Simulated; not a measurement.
# CHAl (singlet): one geometry, many settings at distance C2–H3 = 2.990 Å

What do other methods and options give for CHAl (singlet) at this geometry, and how long do they take?

The runs use an electronic-structure code, Gaussian basis; the settings change from run to run.

11 further runs of the same task are left out: 10 that didn't finish, 1 set aside as unsound or not needed.

**1. The system**

The geometry derives from a PBE0/def2-TZVP stationary point (not a proven minimum). One bond is set to the value named and the two fragments are kept rigid.

3 atoms, charge 0, spin multiplicity 1.

Atoms are counted from 1 here; the program's logs count them from 0.

Bond lengths: Al1–C2 1.850 Å.

**2. MP2 on RHF/def2-TZVP**

The input, in.yaml:

```yaml
crystal:
  periodic: [false, false, false]
  atoms:
    - {symbol: Al, position_ang: [0.000000, 0.002683, 0.657342]}
    - {symbol: C, position_ang: [0.000000, -0.155907, -1.186335]}
    - {symbol: H, position_ang: [0.000000, 1.785993, -3.459905]}
basis:
  gaussian: {orbitals: def2-TZVP, point_charges: [{charge: 1.00, position_ang: [4.875, 0.711, -0.056]}]}
magnetization: {spin_polarized: false}
correlation: {method: mp2, electrons: outside_noble_gas}
output: {forces: true}
```

Command:

```console
$ dft run in.yaml --threads 1 --pin off --events-out ev --progress --plain --max-ram 2393MiB
```

Output:

```text
Functional definition: HF
  name "HF"
  cite "Fock, Z. Phys. 61, 126 (1930) doi:10.1007/BF01340294"
  parent pbe
  exchange = exact_x
  correlation = 0
474 factors; integrals over basis functions are off by at most 1.2e-3 eV
mean field evaluation 1: about -7614.6081 eV, gradient 2.5e1 eV
mean field evaluation 2: about -7614.6145 eV, gradient 2.5e1 eV
mean field evaluation 4: about -7617.2888 eV, gradient 2.9e0 eV
mean field evaluation 8: about -7617.7477 eV, gradient 7.4e-1 eV
mean field evaluation 16: about -7617.8133 eV, gradient 2.5e-1 eV
mean field evaluation 32: about -7617.7902 eV, gradient 1.6e0 eV
mean field evaluation 64: about -7617.8968 eV, gradient 2.8e-1 eV
mean field evaluation 96: about -7617.7970 eV, gradient 3.7e-1 eV
mean field -7617.89750036 eV, -279.9525695419 hartree, gradient 4.1e-6 eV, S^2 0.000000; 8 other end points of the search recorded, 0 dependent functions left out; unrestricted orbitals would lower it
mean field evaluation 128: about -7622.7653 eV, gradient 6.1e-2 eV
unrestricted determinant -7622.76671812 eV, -280.1315099940 hartree, S^2 2.2528
6 core orbitals not correlated: weight in the atoms' cores, before any rotation towards them, 1.000 or more for the frozen orbitals, at most 0.000 for the correlated occupied ones
reference -7617.89750036 eV, -279.9525695419 hartree; 4, 4 occupied and 64, 64 virtual orbitals, 474 factors
second order -6.23073943 eV of doubles, -0.00000000 eV of singles
the calculation of the forces begins
Total energy: -7624.12823979 eV, -280.1815449925 hartree
Atom 0 at     0.000000     0.002683     0.657342 Å, force    -0.133653    -0.057455     0.303972 eV/Å
Atom 1 at     0.000000    -0.155907    -1.186335 Å, force     0.401253     0.706818    -0.831506 eV/Å
Atom 2 at     0.000000     1.785993    -3.459905 Å, force    -0.056302    -0.585013     0.600816 eV/Å
Dipole moment:    -0.557695    -0.123464     0.387885 e Å
```

Run time: 3.1 s. Hardware: 1 thread of Intel Xeon Platinum 8259CL at 2.50GHz, shared host.

**3. NEVPT2(4,3)/def2-SVP**

The input, in.yaml:

```yaml
crystal:
  periodic: [false, false, false]
  atoms:
    - {symbol: Al, position_ang: [0.000000, 0.002683, 0.657342]}
    - {symbol: C, position_ang: [0.000000, -0.155907, -1.186335]}
    - {symbol: H, position_ang: [0.000000, 1.785993, -3.459905]}
basis:
  gaussian: {orbitals: def2-SVP}
correlation: {method: sc_nevpt2, electrons: outside_noble_gas, active_space: {window: {electrons: 4, orbitals: 3}}}
output: {forces: true}
```

Launched as before.

Output:

```text
Functional definition: HF
  name "HF"
  cite "Fock, Z. Phys. 61, 126 (1930) doi:10.1007/BF01340294"
  parent pbe
  exchange = exact_x
  correlation = 0
354 factors; integrals over basis functions are off by at most 8.9e-4 eV
mean field evaluation 1: about -7612.1676 eV, gradient 1.5e1 eV
mean field evaluation 2: about -7612.1707 eV, gradient 1.5e1 eV
mean field evaluation 4: about -7613.5821 eV, gradient 3.1e0 eV
mean field evaluation 8: about -7613.9136 eV, gradient 4.8e-1 eV
mean field evaluation 16: about -7613.9372 eV, gradient 2.6e-6 eV
mean field evaluation 32: about -7614.1566 eV, gradient 2.6e-6 eV
mean field evaluation 64: about -7613.1706 eV, gradient 3.0e0 eV
mean field evaluation 96: about -7613.9520 eV, gradient 3.0e0 eV
mean field evaluation 128: about -7608.3329 eV, gradient 5.5e0 eV
mean field evaluation 160: about -7613.9372 eV, gradient 4.2e-4 eV
mean field -7614.15655733 eV, -279.8150924213 hartree, gradient 1.9e-6 eV, S^2 0.000000; 10 other end points of the search recorded, 0 dependent functions left out; unrestricted orbitals would lower it
reference -7614.15655733 eV, -279.8150924213 hartree; 10, 10 occupied and 27, 27 virtual orbitals, 354 factors
state -7617.52508294 eV, -279.9388834539 hartree
state -7617.52508294 eV, -279.9388834539 hartree; corrected -7620.50912995 eV, -280.0485451592 hartree
the calculation of the forces begins
Total energy: -7620.50912995 eV, -280.0485451592 hartree
Atom 0 at     0.000000     0.002683     0.657342 Å, force     0.000000     0.307526     3.149853 eV/Å
Atom 1 at     0.000000    -0.155907    -1.186335 Å, force    -0.000000    -0.071149    -3.461333 eV/Å
Atom 2 at     0.000000     1.785993    -3.459905 Å, force     0.000000    -0.236377     0.311480 eV/Å
Dipole moment:     0.000000     0.360001     0.106893 e Å
```

It took 1.8 s on 1 thread of Intel Xeon Platinum 8259CL at 2.50GHz, shared host.

From the report: 9 determinants; active occupations 2.00, 1.26, 0.74.

**4. BCCD(T) on RHF/6-31G**

The input, in.yaml:

```yaml
crystal:
  periodic: [false, false, false]
  atoms:
    - {symbol: Al, position_ang: [0.000000, 0.002683, 0.657342]}
    - {symbol: C, position_ang: [0.000000, -0.155907, -1.186335]}
    - {symbol: H, position_ang: [0.000000, 1.785993, -3.459905]}
basis:
  gaussian: {orbitals: 6-31G}
magnetization: {spin_polarized: false}
correlation: {method: bccd_t, electrons: outside_noble_gas}
accuracy: high
```

Same command.

Output:

```text
Functional definition: HF
  name "HF"
  cite "Fock, Z. Phys. 61, 126 (1930) doi:10.1007/BF01340294"
  parent pbe
  exchange = exact_x
  correlation = 0
528 factors; integrals over basis functions are off by at most 3.1e-9 eV
mean field evaluation 1: about -7614.4045 eV, gradient 1.2e1 eV
mean field evaluation 2: about -7614.4059 eV, gradient 1.2e1 eV
mean field evaluation 4: about -7615.6397 eV, gradient 2.8e0 eV
mean field evaluation 8: about -7615.9057 eV, gradient 4.2e-1 eV
mean field evaluation 16: about -7615.9252 eV, gradient 1.2e-8 eV
mean field evaluation 32: about -7616.0680 eV, gradient 3.5e-6 eV
mean field evaluation 64: about -7612.9943 eV, gradient 4.7e0 eV
mean field evaluation 96: about -7615.7368 eV, gradient 3.8e0 eV
mean field evaluation 128: about -7616.0573 eV, gradient 3.2e-1 eV
mean field evaluation 160: about -7616.0654 eV, gradient 4.9e-1 eV
mean field evaluation 192: about -7610.0062 eV, gradient 5.6e0 eV
mean field evaluation 224: about -7609.6784 eV, gradient 5.5e0 eV
mean field evaluation 256: about -7613.4851 eV, gradient 8.1e-1 eV
mean field evaluation 288: about -7610.0187 eV, gradient 8.2e0 eV
mean field evaluation 320: about -7603.5404 eV, gradient 2.3e1 eV
mean field evaluation 352: about -7616.0680 eV, gradient 2.6e-3 eV
mean field evaluation 384: about -7606.1246 eV, gradient 2.9e1 eV
mean field evaluation 416: about -7616.0680 eV, gradient 6.4e-2 eV
mean field evaluation 448: about -7613.4386 eV, gradient 1.7e0 eV
mean field evaluation 480: about -7612.3438 eV, gradient 3.6e0 eV
mean field evaluation 512: about -7613.1334 eV, gradient 5.8e0 eV
mean field -7616.06800926 eV, -279.8853369839 hartree, gradient 2.5e-8 eV, S^2 0.000000; 13 other end points of the search recorded, 0 dependent functions left out; unrestricted orbitals would lower it
mean field evaluation 544: about -7616.2061 eV, gradient 5.9e0 eV
mean field evaluation 576: about -7616.0120 eV, gradient 1.6e-1 eV
mean field evaluation 608: about -7615.9252 eV, gradient 2.0e-4 eV
mean field evaluation 640: about -7620.8986 eV, gradient 2.3e-1 eV
mean field evaluation 672: about -7620.8969 eV, gradient 2.2e-1 eV
mean field evaluation 704: about -7620.9058 eV, gradient 1.3e-2 eV
mean field evaluation 736: about -7620.7928 eV, gradient 1.2e0 eV
mean field evaluation 768: about -7620.8993 eV, gradient 4.0e-2 eV
mean field evaluation 800: about -7617.8385 eV, gradient 7.2e0 eV
mean field evaluation 832: about -7620.8289 eV, gradient 2.2e-1 eV
mean field evaluation 864: about -7615.8664 eV, gradient 6.7e-1 eV
mean field evaluation 896: about -7616.0150 eV, gradient 1.5e-1 eV
mean field evaluation 928: about -7616.0478 eV, gradient 1.0e-1 eV
determinant -7616.06800926 eV, -279.8853369839 hartree, with singles and doubles -7622.08477657 eV, -280.1064491045 hartree
determinant -7615.92516652 eV, -279.8800876100 hartree, with singles and doubles -7621.89354647 eV, -280.0994215278 hartree
determinant -7613.46307200 eV, -279.7896073053 hartree, with singles and doubles -7620.21390120 eV, -280.0376957026 hartree
determinant -7613.34772097 eV, -279.7853682332 hartree, with singles and doubles -7620.56505776 eV, -280.0506004682 hartree
determinant -7616.06800926 eV, -279.8853369839 hartree, with singles and doubles -7622.14101836 eV, -280.1085159518 hartree
determinant -7615.92516652 eV, -279.8800876100 hartree, with singles and doubles -7622.68722494 eV, -280.1285886734 hartree
mean field evaluation 960: about -7615.9252 eV, gradient 3.1e-8 eV
unrestricted determinant -7620.90563947 eV, -280.0631166153 hartree, S^2 2.5727
6 core orbitals not correlated: weight in the atoms' cores, before any rotation towards them, 1.000 or more for the frozen orbitals, at most 0.000 for the correlated occupied ones
reference -7615.92516652 eV, -279.8800876100 hartree; 4, 4 occupied and 14, 14 virtual orbitals, 528 factors
second order -4.51523205 eV of doubles, -0.00000000 eV of singles
cycle   1  -7.16989221 eV  change   -4.1e-1 eV  update   3.0e-1
cycle   2  -7.10769949 eV  change    6.2e-2 eV  update   9.4e-2
cycle   3  -6.98205228 eV  change    1.3e-1 eV  update   6.0e-2
cycle   4  -6.92041258 eV  change    6.2e-2 eV  update   3.4e-2
cycle   5  -6.78815470 eV  change    1.3e-1 eV  update   2.4e-2
cycle   6  -6.77136174 eV  change    1.7e-2 eV  update   1.3e-2
cycle   7  -6.79490063 eV  change   -2.4e-2 eV  update   1.1e-2
cycle   8  -6.86247341 eV  change   -6.8e-2 eV  update   9.1e-3
cycle   9  -6.86478494 eV  change   -2.3e-3 eV  update   7.9e-3
cycle  10  -6.87718864 eV  change   -1.2e-2 eV  update   7.8e-3
cycle  11  -6.91147021 eV  change   -3.4e-2 eV  update   4.6e-3
cycle  12  -6.92773912 eV  change   -1.6e-2 eV  update   4.6e-3
cycle  13  -6.91712937 eV  change    1.1e-2 eV  update   4.3e-3
cycle  14  -6.91175768 eV  change    5.4e-3 eV  update   1.6e-3
cycle  15  -6.91371381 eV  change   -2.0e-3 eV  update   1.3e-3
cycle  16  -6.91006485 eV  change    3.6e-3 eV  update   1.2e-3
cycle  17  -6.91096050 eV  change   -9.0e-4 eV  update   6.6e-4
cycle  18  -6.90625574 eV  change    4.7e-3 eV  update   4.5e-4
cycle  19  -6.90506808 eV  change    1.2e-3 eV  update   3.2e-4
cycle  20  -6.90414881 eV  change    9.2e-4 eV  update   1.9e-4
cycle  21  -6.90380246 eV  change    3.5e-4 eV  update   1.1e-4
cycle  22  -6.90347756 eV  change    3.2e-4 eV  update   6.2e-5
cycle  23  -6.90305733 eV  change    4.2e-4 eV  update   4.2e-5
cycle  24  -6.90284852 eV  change    2.1e-4 eV  update   2.3e-5
cycle  25  -6.90275411 eV  change    9.4e-5 eV  update   1.5e-5
cycle  26  -6.90270203 eV  change    5.2e-5 eV  update   8.5e-6
cycle  27  -6.90269203 eV  change    1.0e-5 eV  update   5.0e-6
cycle  28  -6.90268538 eV  change    6.6e-6 eV  update   2.6e-6
cycle  29  -6.90268097 eV  change    4.4e-6 eV  update   1.6e-6
cycle  30  -6.90267975 eV  change    1.2e-6 eV  update   8.9e-7
cycle  31  -6.90267918 eV  change    5.7e-7 eV  update   6.8e-7
cycle  32  -6.90267350 eV  change    5.7e-6 eV  update   5.0e-7
cycle  33  -6.90267287 eV  change    6.3e-7 eV  update   4.2e-7
cycle  34  -6.90267114 eV  change    1.7e-6 eV  update   3.3e-7
cycle  35  -6.90266908 eV  change    2.1e-6 eV  update   3.0e-7
cycle  36  -6.90266014 eV  change    8.9e-6 eV  update   9.6e-7
cycle  37  -6.90265482 eV  change    5.3e-6 eV  update   5.5e-7
cycle  38  -6.90265185 eV  change    3.0e-6 eV  update   2.9e-7
cycle  39  -6.90265177 eV  change    8.2e-8 eV  update   1.9e-7
cycle  40  -6.90265182 eV  change   -4.8e-8 eV  update   1.5e-7
cycle  41  -6.90265162 eV  change    2.0e-7 eV  update   1.1e-7
cycle  42  -6.90265116 eV  change    4.5e-7 eV  update   7.3e-8
cycle  43  -6.90265072 eV  change    4.4e-7 eV  update   4.6e-8
cycle  44  -6.90265045 eV  change    2.7e-7 eV  update   2.9e-8
cycle  45  -6.90265026 eV  change    1.9e-7 eV  update   1.8e-8
cycle  46  -6.90265025 eV  change    9.9e-9 eV  update   1.1e-8
cycle  47  -6.90265024 eV  change    1.3e-8 eV  update   6.7e-9
cycle  48  -6.90265022 eV  change    2.1e-8 eV  update   5.1e-9
cycle  49  -6.90265019 eV  change    2.4e-8 eV  update   2.8e-9
cycle  50  -6.90265019 eV  change    4.7e-9 eV  update   1.6e-9
cycle  51  -6.90265019 eV  change   3.6e-10 eV  update   1.3e-9
cycle  52  -6.90265019 eV  change    1.3e-9 eV  update   1.0e-9
cycle  53  -6.90265019 eV  change    2.0e-9 eV  update  6.7e-10
cycle  54  -6.90265018 eV  change   8.8e-10 eV  update  3.7e-10
cycle  55  -6.90265018 eV  change    2.0e-9 eV  update  2.8e-10
cycle  56  -6.90265018 eV  change    3.0e-9 eV  update  1.9e-10
cycle  57  -6.90265018 eV  change    1.3e-9 eV  update  8.4e-11
cycle  58  -6.90265018 eV  change   1.4e-10 eV  update  4.0e-11
perturbative correction -1.20336641 eV, -0.0442228998 hartree
WARN: the results are in doubt because among natural orbitals full CI differs from the method by +0.215 eV
Total energy: -7624.03118310 eV, -280.1779782250 hartree
In doubt: among natural orbitals full CI differs from the method by +0.215 eV
```

Wall time 4 s (1 thread of Intel Xeon Platinum 8259CL at 2.50GHz, shared host).

From the report: correlation -8.1060 eV; largest double amplitude 0.65. Mind the lines of doubt at the end of the log.

**5. BCCD on RHF/def2-mTZVP**

Changes to in.yaml since step 4:

```diff
@@ -7,5 +7,5 @@
 basis:
-  gaussian: {orbitals: 6-31G}
+  gaussian: {orbitals: def2-mTZVP}
 magnetization: {spin_polarized: false}
-correlation: {method: bccd_t, electrons: outside_noble_gas}
-accuracy: high
+correlation: {method: bccd, electrons: valence}
+scf: {omitted_lower_state_checks: [cluster_reference]}
```

Launched as before.

Output:

```text
Functional definition: HF
  name "HF"
  cite "Fock, Z. Phys. 61, 126 (1930) doi:10.1007/BF01340294"
  parent pbe
  exchange = exact_x
  correlation = 0
these checks for a lower state are left out or cut short: cluster_reference
402 factors; integrals over basis functions are off by at most 1.3e-3 eV
mean field evaluation 1: about -7615.2356 eV, gradient 1.9e1 eV
mean field evaluation 2: about -7615.2368 eV, gradient 1.9e1 eV
mean field evaluation 4: about -7617.0549 eV, gradient 3.0e0 eV
mean field evaluation 8: about -7617.4298 eV, gradient 5.3e-1 eV
mean field evaluation 16: about -7617.4588 eV, gradient 3.2e-5 eV
mean field evaluation 32: about -7617.6932 eV, gradient 1.4e-6 eV
mean field evaluation 64: about -7615.0366 eV, gradient 1.9e1 eV
mean field evaluation 96: about -7617.4588 eV, gradient 6.7e-5 eV
mean field evaluation 128: about -7617.6971 eV, gradient 2.5e-1 eV
mean field evaluation 160: about -7617.4588 eV, gradient 9.5e-6 eV
mean field -7617.69315125 eV, -279.9450598504 hartree, gradient 1.7e-6 eV, S^2 0.000000; 10 other end points of the search recorded, 0 dependent functions left out; unrestricted orbitals would lower it
6 core orbitals not correlated: weight in the atoms' cores, before any rotation towards them, 1.000 or more for the frozen orbitals, at most 0.000 for the correlated occupied ones
reference -7617.69315125 eV, -279.9450598504 hartree; 4, 4 occupied and 34, 34 virtual orbitals, 402 factors
second order -5.05792551 eV of doubles, -0.00000000 eV of singles
cycle   1  -5.43528798 eV  change    -1.3e0 eV  update   1.8e-1
cycle   2  -6.10435248 eV  change   -6.7e-1 eV  update   1.1e-1
cycle   3  -6.43274406 eV  change   -3.3e-1 eV  update   8.3e-2
cycle   4  -6.65401084 eV  change   -2.2e-1 eV  update   5.7e-2
cycle   5  -6.85706355 eV  change   -2.0e-1 eV  update   4.2e-2
cycle   6  -7.06466064 eV  change   -2.1e-1 eV  update   2.8e-2
cycle   7  -7.03110281 eV  change    3.4e-2 eV  update   1.1e-2
cycle   8  -7.06617849 eV  change   -3.5e-2 eV  update   9.3e-3
cycle   9  -7.07210429 eV  change   -5.9e-3 eV  update   8.0e-3
cycle  10  -7.07566266 eV  change   -3.6e-3 eV  update   6.7e-3
cycle  11  -7.08059615 eV  change   -4.9e-3 eV  update   5.7e-3
cycle  12  -7.08000905 eV  change    5.9e-4 eV  update   4.8e-3
cycle  13  -7.09074574 eV  change   -1.1e-2 eV  update   4.2e-3
cycle  14  -7.08554920 eV  change    5.2e-3 eV  update   3.2e-3
cycle  15  -7.09243873 eV  change   -6.9e-3 eV  update   2.7e-3
cycle  16  -7.09187512 eV  change    5.6e-4 eV  update   2.4e-3
cycle  17  -7.08684517 eV  change    5.0e-3 eV  update   2.0e-3
cycle  18  -7.08663073 eV  change    2.1e-4 eV  update   1.6e-3
cycle  19  -7.08275801 eV  change    3.9e-3 eV  update   1.3e-3
cycle  20  -7.07457918 eV  change    8.2e-3 eV  update   9.1e-4
cycle  21  -7.07821042 eV  change   -3.6e-3 eV  update   7.2e-4
cycle  22  -7.07691120 eV  change    1.3e-3 eV  update   2.8e-4
cycle  23  -7.07756914 eV  change   -6.6e-4 eV  update   2.0e-4
cycle  24  -7.07744062 eV  change    1.3e-4 eV  update   8.8e-5
cycle  25  -7.07734317 eV  change    9.7e-5 eV  update   5.5e-5
cycle  26  -7.07737177 eV  change   -2.9e-5 eV  update   3.4e-5
cycle  27  -7.07730130 eV  change    7.0e-5 eV  update   2.6e-5
cycle  28  -7.07726602 eV  change    3.5e-5 eV  update   1.5e-5
cycle  29  -7.07727760 eV  change   -1.2e-5 eV  update   1.0e-5
cycle  30  -7.07728713 eV  change   -9.5e-6 eV  update   6.3e-6
cycle  31  -7.07729490 eV  change   -7.8e-6 eV  update   4.2e-6
cycle  32  -7.07729594 eV  change   -1.0e-6 eV  update   2.7e-6
cycle  33  -7.07729192 eV  change    4.0e-6 eV  update   2.0e-6
cycle  34  -7.07729012 eV  change    1.8e-6 eV  update   1.7e-6
WARN: in the space of 8 natural orbitals, full CI finds another state of this spin 0.089 eV below this run's state, or below the method's energy where it doesn't find this run's state
WARN: the results are in doubt because among natural orbitals full CI differs from the method by -0.353 eV
Total energy: -7624.77044136 eV, -280.2051454651 hartree
In doubt: among natural orbitals full CI differs from the method by -0.353 eV
Checks for a lower state left out: cluster_reference
```

Run time: 2.2 s. Hardware: 1 thread of Intel Xeon Platinum 8259CL at 2.50GHz, shared host.

From the report: correlation -7.0773 eV; largest double amplitude 0.54. The program marks this result as in doubt; its last lines say why.

**6. CISD/aug-cc-pVDZ**

The input, in.yaml:

```yaml
crystal:
  periodic: [false, false, false]
  atoms:
    - {symbol: Al, position_ang: [0.000000, 0.002683, 0.657342]}
    - {symbol: C, position_ang: [0.000000, -0.155907, -1.186335]}
    - {symbol: H, position_ang: [0.000000, 1.785993, -3.459905]}
basis:
  gaussian: {orbitals: aug-cc-pVDZ}
correlation: {active_space: {ras: {orbitals: [4, 0, 49], electrons: 8, max_holes: 2, max_particles: 2}, fixed_orbitals: true}}
output: {forces: true}
```

Same command.

Output:

```text
Functional definition: HF
  name "HF"
  cite "Fock, Z. Phys. 61, 126 (1930) doi:10.1007/BF01340294"
  parent pbe
  exchange = exact_x
  correlation = 0
596 factors; integrals over basis functions are off by at most 5.0e-4 eV
mean field evaluation 1: about -7613.7464 eV, gradient 2.7e1 eV
mean field evaluation 2: about -7613.7467 eV, gradient 2.7e1 eV
mean field evaluation 4: about -7616.9039 eV, gradient 2.8e0 eV
mean field evaluation 8: about -7617.3531 eV, gradient 6.3e-1 eV
mean field evaluation 16: about -7617.3947 eV, gradient 1.1e-6 eV
mean field evaluation 32: about -7617.6046 eV, gradient 2.5e-5 eV
mean field evaluation 64: about -7617.1203 eV, gradient 2.0e0 eV
mean field evaluation 96: about -7617.6041 eV, gradient 1.4e-1 eV
mean field evaluation 128: about -7617.3947 eV, gradient 7.1e-3 eV
mean field evaluation 160: about -7617.6045 eV, gradient 6.1e-2 eV
mean field evaluation 192: about -7617.3947 eV, gradient 2.6e-2 eV
mean field -7617.60456233 eV, -279.9418042679 hartree, gradient 1.7e-6 eV, S^2 0.000000; 13 other end points of the search recorded, 0 dependent functions left out
reference -7617.60456233 eV, -279.9418042679 hartree; 10, 10 occupied and 49, 49 virtual orbitals, 596 factors
state -7623.69371483 eV, -280.1655764946 hartree
the calculation of the forces begins
Total energy: -7623.69371483 eV, -280.1655764946 hartree
Atom 0 at     0.000000     0.002683     0.657342 Å, force    -0.000000     0.332636     3.468818 eV/Å
Atom 1 at     0.000000    -0.155907    -1.186335 Å, force     0.000000     0.318666    -4.263884 eV/Å
Atom 2 at     0.000000     1.785993    -3.459905 Å, force    -0.000000    -0.651303     0.795066 eV/Å
Dipole moment:    -0.000000     0.202300     0.301606 e Å
```

Wall time 7 s (1 thread of Intel Xeon Platinum 8259CL at 2.50GHz, shared host); peak memory 0.33 GiB.

From the report: 29,561 determinants.

(Continued in part 2 of 2.)
